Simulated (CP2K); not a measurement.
# B3LYP/cc-pVDZ run of C2H6S (dimethyl sulfide)

Aim: the vertical ionisation energy of C2H6S (dimethyl sulfide) at B3LYP/cc-pVDZ, from 2 runs. 

The calculation is run with CP2K 2026.2.

**The experiment to reproduce.**

From NIST CCCBDB, for the gas: dipole moment 1.5 D.

The results are compared with them further down.

## 1. Starting point

C2H6S has 9 atoms, charge 0, and is taken as a singlet. As SMILES, `CSC`. Geometry: relaxed at PBE0-D4/def2-TZVP.

Bond lengths: C1–S2 1.795 Å, S2–C3 1.795 Å, C1–H4 1.092 Å, C1–H5 1.090 Å, C1–H6 1.092 Å, C3–H7 1.092 Å, C3–H8 1.090 Å, C3–H9 1.092 Å. Some angles: C1–S2–C3 99.4°, S2–C1–H4 111.2°, S2–C1–H5 107.2°, S2–C1–H6 111.2°, S2–C3–H7 111.2°, S2–C3–H8 107.2°, S2–C3–H9 111.2°, H4–C1–H5 108.7°, H4–C1–H6 109.7°, H5–C1–H6 108.7°.

## 2. The energy at B3LYP/cc-pVDZ

molecule.xyz

```xyz
9

C     -0.474900     1.046900    -0.732500
S      0.826500    -0.185400    -0.836000
C      0.522600    -1.063400     0.700100
H     -1.461300     0.579200    -0.706700
H     -0.404700     1.666000    -1.627400
H     -0.347400     1.684100     0.145100
H     -0.474300    -1.508800     0.710500
H      1.262800    -1.861300     0.767400
H      0.639300    -0.403800     1.562500
```

mol.inp

```
&GLOBAL
 PROJECT mol
 RUN_TYPE ENERGY
 PRINT_LEVEL MEDIUM
&END

&FORCE_EVAL
 METHOD QUICKSTEP
 &DFT
  BASIS_SET_FILE_NAME ./cc_pvdz.basis
  POTENTIAL_FILE_NAME POTENTIAL
  CHARGE 0
  MULTIPLICITY 1
  &QS
   METHOD GAPW
   EPS_DEFAULT 1.0E-10
  &END
  ! real-space grids
  &MGRID
   CUTOFF 280
   REL_CUTOFF 50
   NGRIDS 4
  &END
  ! cluster boundary conditions
  &POISSON
   PERIODIC NONE
   POISSON_SOLVER MULTIPOLE
  &END
  ! self-consistent field
  &SCF
   SCF_GUESS ATOMIC
   EPS_SCF 1.0E-07
   MAX_SCF 150
   ADDED_MOS 5
   &DIAGONALIZATION
    ALGORITHM STANDARD
   &END
   &MIXING
    METHOD DIRECT_P_MIXING
    ALPHA 0.4
   &END
  &END
  &XC
   &XC_FUNCTIONAL
    &HYB_GGA_XC_B3LYP
    &END
   &END
   &HF
    FRACTION 0.2
    &SCREENING
     EPS_SCHWARZ 1.0E-10
     SCREEN_ON_INITIAL_P F
    &END
    &INTERACTION_POTENTIAL
     POTENTIAL_TYPE COULOMB
    &END
    &MEMORY
     MAX_MEMORY 1050
    &END
   &END
  &END
  &PRINT
   &MOMENTS
    PERIODIC F
    REFERENCE COM
    MAX_MOMENT 1
   &END
   &MO ON
    ENERGIES T
    OCCUPATION_NUMBERS T
    NDIGITS 6
    &EACH
     QS_SCF 0
    &END
    ADD_LAST NUMERIC
   &END
   &LOWDIN ON
   &END
   &HIRSHFELD OFF
   &END
   &MO_MOLDEN ON
    NDIGITS 8
   &END
  &END
 &END
 ! structure
 &SUBSYS
  &CELL
   ABC [angstrom] 9.7 10.5 10.2
   PERIODIC NONE
  &END
  &TOPOLOGY
   COORD_FILE_NAME molecule.xyz
   COORD_FILE_FORMAT XYZ
   &CENTER_COORDINATES
   &END
  &END
  &KIND C
   BASIS_SET cc-pVDZ
   POTENTIAL ALL
   LEBEDEV_GRID 194
   RADIAL_GRID 100
  &END
  &KIND S
   BASIS_SET cc-pVDZ
   POTENTIAL ALL
   LEBEDEV_GRID 194
   RADIAL_GRID 100
  &END
  &KIND H
   BASIS_SET cc-pVDZ
   POTENTIAL ALL
   LEBEDEV_GRID 194
   RADIAL_GRID 100
  &END
 &END
&END
```

Started as:

```
$ OMP_NUM_THREADS=1 cp2k.psmp mol.inp > mol.out
```

The program printed:

```text
CP2K| version string:                                       CP2K version 2026.2
[...]
 GLOBAL| Method name                                                        CP2K
[...]
 GLOBAL| Run type                                                         ENERGY
[...]
 DFT| Spin restricted Kohn-Sham (RKS) calculation                            RKS
 DFT| Multiplicity                                                             1
[...]
 DFT| Charge                                                                   0
[...]
 FUNCTIONAL| HYB_GGA_XC_B3LYP:
[...]
 QS| Method:                                                                GAPW
[...]
 QS| Density cutoff [a.u.]:                                                140.0
[...]
 QS| Relative density cutoff [a.u.]:                                        25.0
[...]
                             - Atoms:                                          9
[...]
                             - Spherical basis functions:                     76
[...]
 Number of electrons:                                                         34
[...]
     1 P_Mix/Diag. 0.40E+00    5.9     0.89906000      -478.4279975008 -4.78E+02
[...]
    14 DIIS/Diag.  0.37E-07    1.4     0.00000009      -478.0300900101  0.00E+00
  *** SCF run converged in    14 steps ***
[...]
  Overlap energy of the core charge distribution:               0.00000510083496
  Self energy of the core charge distribution:               -238.63182912015878
  Core Hamiltonian energy:                                   -239.88286992541617
  Hartree energy:                                              72.58504840289862
  Exchange-correlation energy:                                 -8.98824491861472
  Hartree-Fock Exchange energy:                                -7.50773694485778
[...]
                     Mulliken Population Analysis
 #  Atom  Element  Kind  Atomic population                           Net charge
       1     C        1          6.104667                             -0.104667
       2     S        2         16.082354                             -0.082354
       3     C        1          6.104627                             -0.104627
       4     H        3          0.951256                              0.048744
       5     H        3          0.950108                              0.049892
       6     H        3          0.952597                              0.047403
       7     H        3          0.952178                              0.047822
       8     H        3          0.950246                              0.049754
       9     H        3          0.951967                              0.048033
 # Total charge                             34.000000                 -0.000000
[...]
  Dipole moment [Debye]
    X= -0.1033664E+01 Y=  0.2270737E+00 Z=  0.1048166E+01  Total=      1.4895227
 ENERGY| Total FORCE_EVAL ( QS ) energy [hartree]           -478.030090010092863
[...]
```

Wall time 26 s (1 thread of Arm Neoverse V1, shared host); peak memory 0.6 GiB.

## 3. The doublet cation, same level

job.inp

```
&GLOBAL
 PROJECT job
 RUN_TYPE ENERGY
 PRINT_LEVEL MEDIUM
&END GLOBAL
&FORCE_EVAL
 METHOD QS
 &DFT
  BASIS_SET_FILE_NAME ./cc_pvdz.basis
  POTENTIAL_FILE_NAME POTENTIAL
  CHARGE 1
  MULTIPLICITY 2
  UKS T
  ! Quickstep
  &QS
   METHOD GAPW
   EPS_DEFAULT 1.0E-10
  &END QS
  ! plane-wave cutoff in Ry
  &MGRID
   CUTOFF 280
   REL_CUTOFF 50
   NGRIDS 4
  &END MGRID
  ! isolated system
  &POISSON
   PERIODIC NONE
   POISSON_SOLVER MULTIPOLE
  &END POISSON
  &SCF
   SCF_GUESS ATOMIC
   EPS_SCF 1.0E-06
   MAX_SCF 40
   &OT ON
    MINIMIZER DIIS
    PRECONDITIONER FULL_ALL
   &END OT
   &OUTER_SCF
    EPS_SCF 1.0E-06
    MAX_SCF 10
   &END OUTER_SCF
  &END SCF
  ! exchange and correlation
  &XC
   &XC_FUNCTIONAL
    &HYB_GGA_XC_B3LYP
    &END HYB_GGA_XC_B3LYP
   &END XC_FUNCTIONAL
   &HF
    FRACTION 0.2
    &SCREENING
     EPS_SCHWARZ 1.0E-10
     SCREEN_ON_INITIAL_P F
    &END SCREENING
    &INTERACTION_POTENTIAL
     POTENTIAL_TYPE COULOMB
    &END INTERACTION_POTENTIAL
    &MEMORY
     MAX_MEMORY 1050
    &END MEMORY
   &END HF
  &END XC
  ! extra output
  &PRINT
   &MOMENTS
    PERIODIC F
    REFERENCE COM
    MAX_MOMENT 1
   &END MOMENTS
   &MO_CUBES
    NLUMO 5
    NHOMO -1
    WRITE_CUBE F
   &END MO_CUBES
   &LOWDIN ON
   &END LOWDIN
   &HIRSHFELD OFF
   &END HIRSHFELD
  &END PRINT
 &END DFT
 &SUBSYS
  ! vacuum box
  &CELL
   ABC [angstrom] 9.7 10.5 10.2
   PERIODIC NONE
  &END CELL
  &COORD
   C     -0.474900     1.046900    -0.732500
   S      0.826500    -0.185400    -0.836000
   C      0.522600    -1.063400     0.700100
   H     -1.461300     0.579200    -0.706700
   H     -0.404700     1.666000    -1.627400
   H     -0.347400     1.684100     0.145100
   H     -0.474300    -1.508800     0.710500
   H      1.262800    -1.861300     0.767400
   H      0.639300    -0.403800     1.562500
  &END COORD
  &TOPOLOGY
   &CENTER_COORDINATES
   &END CENTER_COORDINATES
  &END TOPOLOGY
  &KIND C
   BASIS_SET cc-pVDZ
   POTENTIAL ALL
   LEBEDEV_GRID 194
   RADIAL_GRID 100
  &END KIND
  &KIND S
   BASIS_SET cc-pVDZ
   POTENTIAL ALL
   LEBEDEV_GRID 194
   RADIAL_GRID 100
  &END KIND
  &KIND H
   BASIS_SET cc-pVDZ
   POTENTIAL ALL
   LEBEDEV_GRID 194
   RADIAL_GRID 100
  &END KIND
 &END SUBSYS
&END FORCE_EVAL
```

Started as:

```
$ OMP_NUM_THREADS=1 cp2k.psmp -i job.inp -o job.out
```

The program printed, cut to the lines that bear on the results:

```text
CP2K| version string:                                       CP2K version 2026.2
[...]
 GLOBAL| Method name                                                        CP2K
[...]
 GLOBAL| Run type                                                         ENERGY
[...]
 DFT| Spin unrestricted (spin-polarized) Kohn-Sham calculation               UKS
 DFT| Multiplicity                                                             2
[...]
 DFT| Charge                                                                   1
[...]
 FUNCTIONAL| HYB_GGA_XC_B3LYP:
[...]
 QS| Method:                                                                GAPW
[...]
 QS| Density cutoff [a.u.]:                                                140.0
[...]
 QS| Relative density cutoff [a.u.]:                                        25.0
[...]
                             - Atoms:                                          9
[...]
                             - Spherical basis functions:                     76
[...]
 Number of electrons:                                                         17
[...]
     1 OT DIIS     0.15E+00    7.0     0.29082367      -431.8984053524 -4.32E+02
[...]
    26 OT DIIS     0.15E+00    2.5     0.00000052      -477.7147764109 -1.14E-08
  *** SCF run converged in    26 steps ***
[...]
  Overlap energy of the core charge distribution:               0.00000510083496
  Self energy of the core charge distribution:               -238.63182912015878
  Core Hamiltonian energy:                                   -240.20454071190989
  Hartree energy:                                              72.93334257323524
  Exchange-correlation energy:                                 -8.72795554415540
  Hartree-Fock Exchange energy:                                -7.44824662418080
[...]
                     Mulliken Population Analysis
 #  Atom  Element  Kind  Atomic population (alpha,beta) Net charge  Spin moment
       1     C        1         3.061451     3.088655    -0.150106    -0.027205
       2     S        2         8.214827     7.311327     0.473846     0.903500
       3     C        1         3.056690     3.089354    -0.146044    -0.032665
       4     H        3         0.447276     0.411097     0.141626     0.036179
[...]
  Dipole moment [Debye]
    X= -0.1001774E+01 Y=  0.2199674E+00 Z=  0.1007748E+01  Total=      1.4378781
[...]
 HOMO - LUMO gap [eV] :    4.370786
 ENERGY| Total FORCE_EVAL ( QS ) energy [hartree]           -477.714776410941795
[...]
```

It took 2.9 min on 1 thread of Arm Neoverse V1, shared host; peak memory 0.73 GiB.

## 4. What came out

At B3LYP/cc-pVDZ:

```
                                          quantity          value
                       singlet C2H6S: total energy  -478.03009 Eh
                      singlet C2H6S: dipole moment         1.49 D
                        singlet C2H6S: HOMO energy       -5.85 eV
                        singlet C2H6S: LUMO energy        1.30 eV
                      singlet C2H6S: HOMO–LUMO gap        7.15 eV
                      doublet cation: total energy  -477.71478 Eh
doublet cation: HOMO energy (highest over α and β)      -14.61 eV
 doublet cation: LUMO energy (lowest over α and β)      -11.27 eV
                              doublet cation: ⟨S²⟩          0.753
vertical ionisation energy (to the doublet cation)       8.580 eV
```

In words: Removing an electron at fixed nuclei costs 8.58 eV (828 kJ/mol). −ε(HOMO) before ionisation, 5.85 eV, is 2.73 eV below this ionisation energy. At B3LYP/cc-pVDZ: The measured dipole moment is 1.50 D (NIST CCCBDB); the computed value is 0.01 D (0.7 %) too low.
